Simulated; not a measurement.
# Al2 (triplet): B3LYP, wB97M-V over a scan of the distance Al1–Al2, cc-pVTZ

Aim: run Al2 (triplet) with these functionals over a scan of the distance Al1–Al2, and hold them against the top wave-function level at the same points.

Program: an electronic-structure code, Gaussian basis. Level of theory: cc-pVTZ, all electrons in the functionals. These are calculated values, not measurements.

To be run: B3LYP, wB97M-V, at 2.004 Å; 2.179 Å; 2.479 Å; 2.719 Å; 3.047 Å; 3.488 Å; 4.007 Å; 4.695 Å; 5.462 Å; 6.718 Å; 8.404 Å.

## (1) The geometry

The geometry derives from a PBE0/def2-TZVP stationary point (not a proven minimum). One bond is set to the value named and the two fragments are kept rigid.

2 atoms, charge 0, spin multiplicity 3.

Atoms are counted from 1 here; the program's logs count them from 0.

Bond lengths: Al1–Al2 2.479 Å.

No dispersion term is added; wB97M-V holds VV10 nonlocal correlation. B3LYP takes the VWN-RPA correlation.

The geometry shown and the zero of energy belong to the point 2.479 Å. The yardstick, FCI, and other wave-function levels (R restricted, U unrestricted, valence and pair active spaces) come from earlier runs.

## (2) B3LYP, 2.004 Å

in.yaml

```yaml
crystal:
  periodic: [false, false, false]
  atoms:
    - {symbol: Al, position_ang: [0.000000, 0.000000, 0.000000]}
    - {symbol: Al, position_ang: [0.000000, 0.000000, 2.004000]}
basis:
  gaussian: {orbitals: cc-pVTZ}
magnetization: {spin_polarized: true, initial_magnetization: 2}
hamiltonian: {xc: {name: B3LYP}}
```

The run is started by

```
> dft run in.yaml --threads 1 --pin off --events-out ev --progress --plain --max-ram 4096MiB --backend cpu
```

Log:

```text
Functional definition: B3LYP
  name "B3LYP"
  cite "Stephens, Devlin, Chabalowski & Frisch, J. Phys. Chem. 98, 11623 (1994) doi:10.1021/j100096a001"
  cite "Becke, Phys. Rev. A 38, 3098 (1988) doi:10.1103/PhysRevA.38.3098"
  cite "Lee, Yang & Parr, Phys. Rev. B 37, 785 (1988) doi:10.1103/PhysRevB.37.785"
  cite "Vosko, Wilk & Nusair, Can. J. Phys. 58, 1200 (1980) doi:10.1139/p80-159"
  parameter a0 = 0.2
  parameter ax = 0.72
  parameter ac = 0.81
  exchange = (1 - a0 - ax)*slater_x + ax*b88_x + a0*exact_x
  correlation = (1 - ac)*vwn_rpa_c + ac*lyp_c
570 factors; their error is unknown
mean field evaluation 1: about -13190.9229 eV, gradient 6.9e0 eV
mean field evaluation 2: about -13191.0790 eV, gradient 5.8e0 eV
mean field evaluation 4: about -13191.4044 eV, gradient 1.1e-1 eV
mean field evaluation 8: about -13191.4312 eV, gradient 3.3e-3 eV
mean field evaluation 16: about -13191.2808 eV, gradient 1.1e0 eV
mean field -13191.43124112 eV, -484.7761566381 hartree, gradient 1.5e-5 eV, S^2 2.006242; 2 other end points of the search recorded, 0 dependent functions left out
reference -13191.43140538 eV, -484.7761626743 hartree; 14, 12 occupied and 54, 56 virtual orbitals, 570 factors
Total energy: -13191.43140538 eV, -484.7761626743 hartree
```

Run time: 1.2 s. Hardware: 1 thread of AMD EPYC 7R13, shared host.

From the report: ⟨S²⟩ of the determinant 2.006 (pure triplet: 2.00).

## (3) B3LYP, 2.179 Å

Edit in.yaml of step 2 so:

```diff
@@ -4,3 +4,3 @@
     - {symbol: Al, position_ang: [0.000000, 0.000000, 0.000000]}
-    - {symbol: Al, position_ang: [0.000000, 0.000000, 2.004000]}
+    - {symbol: Al, position_ang: [0.000000, 0.000000, 2.179000]}
 basis:
```

The command is unchanged.

Log (excerpt; [...] marks lines left out):

```text
Functional definition: B3LYP
  name "B3LYP"
  cite "Stephens, Devlin, Chabalowski & Frisch, J. Phys. Chem. 98, 11623 (1994) doi:10.1021/j100096a001"
  cite "Becke, Phys. Rev. A 38, 3098 (1988) doi:10.1103/PhysRevA.38.3098"
  cite "Lee, Yang & Parr, Phys. Rev. B 37, 785 (1988) doi:10.1103/PhysRevB.37.785"
  cite "Vosko, Wilk & Nusair, Can. J. Phys. 58, 1200 (1980) doi:10.1139/p80-159"
[...]
570 factors; their error is unknown
[...]
mean field -13192.30030791 eV, -484.8080942535 hartree, gradient 1.8e-5 eV, S^2 2.006228; 5 other end points of the search recorded, 0 dependent functions left out
reference -13192.30047407 eV, -484.8081003597 hartree; 14, 12 occupied and 54, 56 virtual orbitals, 570 factors
Total energy: -13192.30047407 eV, -484.8081003597 hartree
```

Run time: 2.4 s. Hardware: 1 thread of AMD EPYC 7R13, shared host.

From the report: ⟨S²⟩ of the determinant 2.006 (pure triplet: 2.00).

## (4) B3LYP, 2.479 Å

Edit in.yaml of step 3 so:

```diff
@@ -4,3 +4,3 @@
     - {symbol: Al, position_ang: [0.000000, 0.000000, 0.000000]}
-    - {symbol: Al, position_ang: [0.000000, 0.000000, 2.179000]}
+    - {symbol: Al, position_ang: [0.000000, 0.000000, 2.478843]}
 basis:
```

Launched as before.

Log (excerpt; [...] marks lines left out):

```text
Functional definition: B3LYP
  name "B3LYP"
  cite "Stephens, Devlin, Chabalowski & Frisch, J. Phys. Chem. 98, 11623 (1994) doi:10.1021/j100096a001"
  cite "Becke, Phys. Rev. A 38, 3098 (1988) doi:10.1103/PhysRevA.38.3098"
  cite "Lee, Yang & Parr, Phys. Rev. B 37, 785 (1988) doi:10.1103/PhysRevB.37.785"
  cite "Vosko, Wilk & Nusair, Can. J. Phys. 58, 1200 (1980) doi:10.1139/p80-159"
[...]
570 factors; their error is unknown
[...]
mean field -13192.73632412 eV, -484.8241175536 hartree, gradient 5.4e-6 eV, S^2 2.008408; 9 other end points of the search recorded, 0 dependent functions left out
reference -13192.73649338 eV, -484.8241237736 hartree; 14, 12 occupied and 54, 56 virtual orbitals, 570 factors
Total energy: -13192.73649338 eV, -484.8241237736 hartree
```

It took 6 s on 1 thread of AMD EPYC 7R13, shared host.

From the report: ⟨S²⟩ of the determinant 2.008 (pure triplet: 2.00).

## (5) B3LYP, 2.719 Å

Edit in.yaml of step 4 so:

```diff
@@ -4,3 +4,3 @@
     - {symbol: Al, position_ang: [0.000000, 0.000000, 0.000000]}
-    - {symbol: Al, position_ang: [0.000000, 0.000000, 2.478843]}
+    - {symbol: Al, position_ang: [0.000000, 0.000000, 2.719000]}
 basis:
```

The command is unchanged.

Log (excerpt; [...] marks lines left out):

```text
Functional definition: B3LYP
  name "B3LYP"
  cite "Stephens, Devlin, Chabalowski & Frisch, J. Phys. Chem. 98, 11623 (1994) doi:10.1021/j100096a001"
  cite "Becke, Phys. Rev. A 38, 3098 (1988) doi:10.1103/PhysRevA.38.3098"
  cite "Lee, Yang & Parr, Phys. Rev. B 37, 785 (1988) doi:10.1103/PhysRevB.37.785"
  cite "Vosko, Wilk & Nusair, Can. J. Phys. 58, 1200 (1980) doi:10.1139/p80-159"
[...]
570 factors; their error is unknown
[...]
mean field -13192.85465724 eV, -484.8284662155 hartree, gradient 1.3e-6 eV, S^2 2.006432; 6 other end points of the search recorded, 0 dependent functions left out
reference -13192.85483026 eV, -484.8284725740 hartree; 14, 12 occupied and 54, 56 virtual orbitals, 570 factors
Total energy: -13192.85483026 eV, -484.8284725740 hartree
```

Run time: 4.4 s. Hardware: 1 thread of AMD EPYC 7R13, shared host.

From the report: ⟨S²⟩ of the determinant 2.006 (pure triplet: 2.00).

From 2.479 Å: -0.118 eV.

## (6) B3LYP, 3.047 Å

Edit in.yaml of step 5 so:

```diff
@@ -4,3 +4,3 @@
     - {symbol: Al, position_ang: [0.000000, 0.000000, 0.000000]}
-    - {symbol: Al, position_ang: [0.000000, 0.000000, 2.719000]}
+    - {symbol: Al, position_ang: [0.000000, 0.000000, 3.047000]}
 basis:
```

Same command.

Log (excerpt; [...] marks lines left out):

```text
Functional definition: B3LYP
  name "B3LYP"
  cite "Stephens, Devlin, Chabalowski & Frisch, J. Phys. Chem. 98, 11623 (1994) doi:10.1021/j100096a001"
  cite "Becke, Phys. Rev. A 38, 3098 (1988) doi:10.1103/PhysRevA.38.3098"
  cite "Lee, Yang & Parr, Phys. Rev. B 37, 785 (1988) doi:10.1103/PhysRevB.37.785"
  cite "Vosko, Wilk & Nusair, Can. J. Phys. 58, 1200 (1980) doi:10.1139/p80-159"
[...]
570 factors; their error is unknown
[...]
mean field -13192.75681887 eV, -484.8248707219 hartree, gradient 7.1e-6 eV, S^2 2.006442; 8 other end points of the search recorded, 0 dependent functions left out
reference -13192.75699687 eV, -484.8248772632 hartree; 14, 12 occupied and 54, 56 virtual orbitals, 570 factors
Total energy: -13192.75699687 eV, -484.8248772632 hartree
```

It took 3.1 s on 1 thread of AMD EPYC 7R13, shared host.

From the report: ⟨S²⟩ of the determinant 2.006 (pure triplet: 2.00).

From 2.479 Å: -0.021 eV.

## (7) B3LYP, 3.488 Å

Edit in.yaml of step 6 so:

```diff
@@ -4,3 +4,3 @@
     - {symbol: Al, position_ang: [0.000000, 0.000000, 0.000000]}
-    - {symbol: Al, position_ang: [0.000000, 0.000000, 3.047000]}
+    - {symbol: Al, position_ang: [0.000000, 0.000000, 3.488000]}
 basis:
```

Same command.

Log (excerpt; [...] marks lines left out):

```text
Functional definition: B3LYP
  name "B3LYP"
  cite "Stephens, Devlin, Chabalowski & Frisch, J. Phys. Chem. 98, 11623 (1994) doi:10.1021/j100096a001"
  cite "Becke, Phys. Rev. A 38, 3098 (1988) doi:10.1103/PhysRevA.38.3098"
  cite "Lee, Yang & Parr, Phys. Rev. B 37, 785 (1988) doi:10.1103/PhysRevB.37.785"
  cite "Vosko, Wilk & Nusair, Can. J. Phys. 58, 1200 (1980) doi:10.1139/p80-159"
[...]
570 factors; their error is unknown
[...]
mean field -13192.43654975 eV, -484.8131010488 hartree, gradient 6.4e-6 eV, S^2 2.005690; 7 other end points of the search recorded, 0 dependent functions left out
reference -13192.43673586 eV, -484.8131078880 hartree; 14, 12 occupied and 54, 56 virtual orbitals, 570 factors
Total energy: -13192.43673586 eV, -484.8131078880 hartree
```

Run time: 4 s. Hardware: 1 thread of AMD EPYC 7R13, shared host.

From the report: ⟨S²⟩ of the determinant 2.006 (pure triplet: 2.00).

From 2.479 Å: +0.300 eV.

## (8) B3LYP, 4.007 Å

Edit in.yaml of step 7 so:

```diff
@@ -4,3 +4,3 @@
     - {symbol: Al, position_ang: [0.000000, 0.000000, 0.000000]}
-    - {symbol: Al, position_ang: [0.000000, 0.000000, 3.488000]}
+    - {symbol: Al, position_ang: [0.000000, 0.000000, 4.007000]}
 basis:
```

Same command.

Log (excerpt; [...] marks lines left out):

```text
Functional definition: B3LYP
  name "B3LYP"
  cite "Stephens, Devlin, Chabalowski & Frisch, J. Phys. Chem. 98, 11623 (1994) doi:10.1021/j100096a001"
  cite "Becke, Phys. Rev. A 38, 3098 (1988) doi:10.1103/PhysRevA.38.3098"
  cite "Lee, Yang & Parr, Phys. Rev. B 37, 785 (1988) doi:10.1103/PhysRevB.37.785"
  cite "Vosko, Wilk & Nusair, Can. J. Phys. 58, 1200 (1980) doi:10.1139/p80-159"
[...]
570 factors; their error is unknown
[...]
mean field -13192.05052176 eV, -484.7989147816 hartree, gradient 4.6e-6 eV, S^2 2.004567; 19 other end points of the search recorded, 0 dependent functions left out
reference -13192.05071779 eV, -484.7989219856 hartree; 14, 12 occupied and 54, 56 virtual orbitals, 570 factors
Total energy: -13192.05071779 eV, -484.7989219856 hartree
```

Wall time 11 s (1 thread of AMD EPYC 7R13, shared host).

From the report: ⟨S²⟩ of the determinant 2.005 (pure triplet: 2.00).

From 2.479 Å: +0.686 eV.

## (9) B3LYP, 4.695 Å

Edit in.yaml of step 8 so:

```diff
@@ -4,3 +4,3 @@
     - {symbol: Al, position_ang: [0.000000, 0.000000, 0.000000]}
-    - {symbol: Al, position_ang: [0.000000, 0.000000, 4.007000]}
+    - {symbol: Al, position_ang: [0.000000, 0.000000, 4.695000]}
 basis:
```

Same command.

Log (excerpt; [...] marks lines left out):

```text
Functional definition: B3LYP
  name "B3LYP"
  cite "Stephens, Devlin, Chabalowski & Frisch, J. Phys. Chem. 98, 11623 (1994) doi:10.1021/j100096a001"
  cite "Becke, Phys. Rev. A 38, 3098 (1988) doi:10.1103/PhysRevA.38.3098"
  cite "Lee, Yang & Parr, Phys. Rev. B 37, 785 (1988) doi:10.1103/PhysRevB.37.785"
  cite "Vosko, Wilk & Nusair, Can. J. Phys. 58, 1200 (1980) doi:10.1139/p80-159"
[...]
570 factors; their error is unknown
[...]
mean field -13191.69068299 eV, -484.7856909507 hartree, gradient 8.7e-6 eV, S^2 2.006972; 24 other end points of the search recorded, 0 dependent functions left out
reference -13191.69088597 eV, -484.7856984103 hartree; 14, 12 occupied and 54, 56 virtual orbitals, 570 factors
Total energy: -13191.69088597 eV, -484.7856984103 hartree
```

It took 18 s on 1 thread of AMD EPYC 7R13, shared host.

From the report: ⟨S²⟩ of the determinant 2.007 (pure triplet: 2.00).

From 2.479 Å: +1.046 eV.

## (10) B3LYP, 5.462 Å

Edit in.yaml of step 9 so:

```diff
@@ -4,3 +4,3 @@
     - {symbol: Al, position_ang: [0.000000, 0.000000, 0.000000]}
-    - {symbol: Al, position_ang: [0.000000, 0.000000, 4.695000]}
+    - {symbol: Al, position_ang: [0.000000, 0.000000, 5.462000]}
 basis:
```

The command is unchanged.

Log (excerpt; [...] marks lines left out):

```text
Functional definition: B3LYP
  name "B3LYP"
  cite "Stephens, Devlin, Chabalowski & Frisch, J. Phys. Chem. 98, 11623 (1994) doi:10.1021/j100096a001"
  cite "Becke, Phys. Rev. A 38, 3098 (1988) doi:10.1103/PhysRevA.38.3098"
  cite "Lee, Yang & Parr, Phys. Rev. B 37, 785 (1988) doi:10.1103/PhysRevB.37.785"
  cite "Vosko, Wilk & Nusair, Can. J. Phys. 58, 1200 (1980) doi:10.1139/p80-159"
[...]
570 factors; their error is unknown
[...]
mean field -13191.56559740 eV, -484.7810941401 hartree, gradient 4.5e-6 eV, S^2 2.009027; 31 other end points of the search recorded, 0 dependent functions left out
reference -13191.56581033 eV, -484.7811019650 hartree; 14, 12 occupied and 54, 56 virtual orbitals, 570 factors
Total energy: -13191.56581033 eV, -484.7811019650 hartree
```

Wall time 25 s (1 thread of AMD EPYC 7R13, shared host).

From the report: ⟨S²⟩ of the determinant 2.009 (pure triplet: 2.00).

From 2.479 Å: +1.171 eV.

## (11) B3LYP, 6.718 Å

Edit in.yaml of step 10 so:

```diff
@@ -4,3 +4,3 @@
     - {symbol: Al, position_ang: [0.000000, 0.000000, 0.000000]}
-    - {symbol: Al, position_ang: [0.000000, 0.000000, 5.462000]}
+    - {symbol: Al, position_ang: [0.000000, 0.000000, 6.718000]}
 basis:
```

Same command.

Log (excerpt; [...] marks lines left out):

```text
Functional definition: B3LYP
  name "B3LYP"
  cite "Stephens, Devlin, Chabalowski & Frisch, J. Phys. Chem. 98, 11623 (1994) doi:10.1021/j100096a001"
  cite "Becke, Phys. Rev. A 38, 3098 (1988) doi:10.1103/PhysRevA.38.3098"
  cite "Lee, Yang & Parr, Phys. Rev. B 37, 785 (1988) doi:10.1103/PhysRevB.37.785"
  cite "Vosko, Wilk & Nusair, Can. J. Phys. 58, 1200 (1980) doi:10.1139/p80-159"
[...]
570 factors; their error is unknown
[...]
mean field -13191.51980604 eV, -484.7794113387 hartree, gradient 1.8e-6 eV, S^2 2.009525; 8 other end points of the search recorded, 0 dependent functions left out
reference -13191.52003360 eV, -484.7794197014 hartree; 14, 12 occupied and 54, 56 virtual orbitals, 570 factors
Total energy: -13191.52003360 eV, -484.7794197014 hartree
```

It took 18 s on 1 thread of AMD EPYC 7R13, shared host.

From the report: ⟨S²⟩ of the determinant 2.010 (pure triplet: 2.00).

From 2.479 Å: +1.216 eV.

## (12) B3LYP, 8.404 Å

Edit in.yaml of step 11 so:

```diff
@@ -4,3 +4,3 @@
     - {symbol: Al, position_ang: [0.000000, 0.000000, 0.000000]}
-    - {symbol: Al, position_ang: [0.000000, 0.000000, 6.718000]}
+    - {symbol: Al, position_ang: [0.000000, 0.000000, 8.404000]}
 basis:
```

Same command.

Log (excerpt; [...] marks lines left out):

```text
Functional definition: B3LYP
  name "B3LYP"
  cite "Stephens, Devlin, Chabalowski & Frisch, J. Phys. Chem. 98, 11623 (1994) doi:10.1021/j100096a001"
  cite "Becke, Phys. Rev. A 38, 3098 (1988) doi:10.1103/PhysRevA.38.3098"
  cite "Lee, Yang & Parr, Phys. Rev. B 37, 785 (1988) doi:10.1103/PhysRevB.37.785"
  cite "Vosko, Wilk & Nusair, Can. J. Phys. 58, 1200 (1980) doi:10.1139/p80-159"
[...]
570 factors; their error is unknown
[...]
mean field -13191.51119739 eV, -484.7790949766 hartree, gradient 6.5e-6 eV, S^2 2.009585; 17 other end points of the search recorded, 0 dependent functions left out
reference -13191.51145069 eV, -484.7791042851 hartree; 14, 12 occupied and 54, 56 virtual orbitals, 570 factors
Total energy: -13191.51145069 eV, -484.7791042851 hartree
```

Run time: 22 s. Hardware: 1 thread of AMD EPYC 7R13, shared host.

From the report: ⟨S²⟩ of the determinant 2.010 (pure triplet: 2.00).

From 2.479 Å: +1.225 eV.

## (13) wB97M-V, 2.004 Å

in.yaml

```yaml
crystal:
  periodic: [false, false, false]
  atoms:
    - {symbol: Al, position_ang: [0.000000, 0.000000, 0.000000]}
    - {symbol: Al, position_ang: [0.000000, 0.000000, 2.004000]}
basis:
  gaussian: {orbitals: cc-pVTZ}
magnetization: {spin_polarized: true, initial_magnetization: 2}
hamiltonian: {xc: {name: wB97M-V}}
output: {forces: true, orbitals: {seedname: orbitals}}
```

The command is unchanged.

Log (excerpt; [...] marks lines left out):

```text
Functional definition: wB97M-V
  name "wB97M-V"
  cite "Mardirossian & Head-Gordon, J. Chem. Phys. 144, 214110 (2016) doi:10.1063/1.4952647"
  cite "Becke, J. Chem. Phys. 107, 8554 (1997) doi:10.1063/1.475007"
  cite "Vydrov & Van Voorhis, J. Chem. Phys. 133, 244103 (2010) doi:10.1063/1.3521275"
  # Of w^i u^j: cxij and so on, Table III.
[...]
  gx(w, u) = 1 - cx + cx01*u + cx10*w
  gss(w, u) = css00 + css04*u^4 + css10*w + css20*w^2 + css43*w^4*u^3
  gos(w, u) = cos00 + cos10*w + (cos20 + cos21*u)*w^2 + (cos60 + cos61*u)*w^6
[...]
      + integral(e_c_pw_mod_opposite_spin*gos(b97_w_opposite, b97_u_opposite)) + vv10(b, c)
546 factors; their error is unknown
126 factors; integrals over basis functions are off by at most 6.8e-5 eV
[...]
mean field -13189.38399699 eV, -484.7009218040 hartree, gradient 3.2e-5 eV, S^2 2.002348; 2 other end points of the search recorded, 0 dependent functions left out
[...]
reference -13189.38402609 eV, -484.7009228733 hartree; 14, 12 occupied and 54, 56 virtual orbitals, 546 factors
Total energy: -13189.38402609 eV, -484.7009228733 hartree
Atom 0 at     0.000000     0.000000     0.000000 Å, force    -0.000000    -0.000000    -7.088767 eV/Å
Atom 1 at     0.000000     0.000000     2.004000 Å, force    -0.000000    -0.000000     7.088767 eV/Å
Dipole moment:    -0.000000     0.000000    -0.000000 e Å
```

Wall time 5.5 s (1 thread of AMD EPYC 7R13, shared host).

From the report: ⟨S²⟩ of the determinant 2.002 (pure triplet: 2.00).

## (14) wB97M-V, 2.179 Å

Edit in.yaml of step 13 so:

```diff
@@ -4,3 +4,3 @@
     - {symbol: Al, position_ang: [0.000000, 0.000000, 0.000000]}
-    - {symbol: Al, position_ang: [0.000000, 0.000000, 2.004000]}
+    - {symbol: Al, position_ang: [0.000000, 0.000000, 2.179000]}
 basis:
```

The command is unchanged.

Log (excerpt; [...] marks lines left out):

```text
Functional definition: wB97M-V
  name "wB97M-V"
  cite "Mardirossian & Head-Gordon, J. Chem. Phys. 144, 214110 (2016) doi:10.1063/1.4952647"
  cite "Becke, J. Chem. Phys. 107, 8554 (1997) doi:10.1063/1.475007"
  cite "Vydrov & Van Voorhis, J. Chem. Phys. 133, 244103 (2010) doi:10.1063/1.3521275"
  # Of w^i u^j: cxij and so on, Table III.
[...]
  gx(w, u) = 1 - cx + cx01*u + cx10*w
  gss(w, u) = css00 + css04*u^4 + css10*w + css20*w^2 + css43*w^4*u^3
  gos(w, u) = cos00 + cos10*w + (cos20 + cos21*u)*w^2 + (cos60 + cos61*u)*w^6
[...]
      + integral(e_c_pw_mod_opposite_spin*gos(b97_w_opposite, b97_u_opposite)) + vv10(b, c)
546 factors; their error is unknown
126 factors; integrals over basis functions are off by at most 6.8e-5 eV
[...]
mean field -13190.27134050 eV, -484.7335310763 hartree, gradient 6.2e-6 eV, S^2 2.002290; 2 other end points of the search recorded, 0 dependent functions left out
[...]
reference -13190.27136973 eV, -484.7335321504 hartree; 14, 12 occupied and 54, 56 virtual orbitals, 546 factors
Total energy: -13190.27136973 eV, -484.7335321504 hartree
Atom 0 at     0.000000     0.000000     0.000000 Å, force    -0.000000    -0.000000    -3.374262 eV/Å
Atom 1 at     0.000000     0.000000     2.179000 Å, force    -0.000000     0.000000     3.374262 eV/Å
Dipole moment:    -0.000000    -0.000000     0.000000 e Å
```

Wall time 11 s (1 thread of AMD EPYC 7R13, shared host); peak memory 0.27 GiB.

From the report: ⟨S²⟩ of the determinant 2.002 (pure triplet: 2.00).

## (15) wB97M-V, 2.479 Å

Edit in.yaml of step 14 so:

```diff
@@ -4,3 +4,3 @@
     - {symbol: Al, position_ang: [0.000000, 0.000000, 0.000000]}
-    - {symbol: Al, position_ang: [0.000000, 0.000000, 2.179000]}
+    - {symbol: Al, position_ang: [0.000000, 0.000000, 2.478843]}
 basis:
```

Same command.

Log (excerpt; [...] marks lines left out):

```text
Functional definition: wB97M-V
  name "wB97M-V"
  cite "Mardirossian & Head-Gordon, J. Chem. Phys. 144, 214110 (2016) doi:10.1063/1.4952647"
  cite "Becke, J. Chem. Phys. 107, 8554 (1997) doi:10.1063/1.475007"
  cite "Vydrov & Van Voorhis, J. Chem. Phys. 133, 244103 (2010) doi:10.1063/1.3521275"
  # Of w^i u^j: cxij and so on, Table III.
[...]
  gx(w, u) = 1 - cx + cx01*u + cx10*w
  gss(w, u) = css00 + css04*u^4 + css10*w + css20*w^2 + css43*w^4*u^3
  gos(w, u) = cos00 + cos10*w + (cos20 + cos21*u)*w^2 + (cos60 + cos61*u)*w^6
[...]
      + integral(e_c_pw_mod_opposite_spin*gos(b97_w_opposite, b97_u_opposite)) + vv10(b, c)
546 factors; their error is unknown
126 factors; integrals over basis functions are off by at most 6.9e-5 eV
[...]
mean field -13190.74402015 eV, -484.7509017332 hartree, gradient 7.0e-6 eV, S^2 2.002379; 1 other end points of the search recorded, 0 dependent functions left out
[...]
reference -13190.74404964 eV, -484.7509028168 hartree; 14, 12 occupied and 54, 56 virtual orbitals, 546 factors
Total energy: -13190.74404964 eV, -484.7509028168 hartree
Atom 0 at     0.000000     0.000000     0.000000 Å, force     0.000000    -0.000000    -0.280187 eV/Å
Atom 1 at     0.000000     0.000000     2.478843 Å, force     0.000000    -0.000000     0.280187 eV/Å
Dipole moment:     0.000000    -0.000000     0.000000 e Å
```

Run time: 12 s. Hardware: 1 thread of AMD EPYC 7R13, shared host; peak memory 0.27 GiB.

From the report: ⟨S²⟩ of the determinant 2.002 (pure triplet: 2.00).

(Continued in part 2 of 2.)
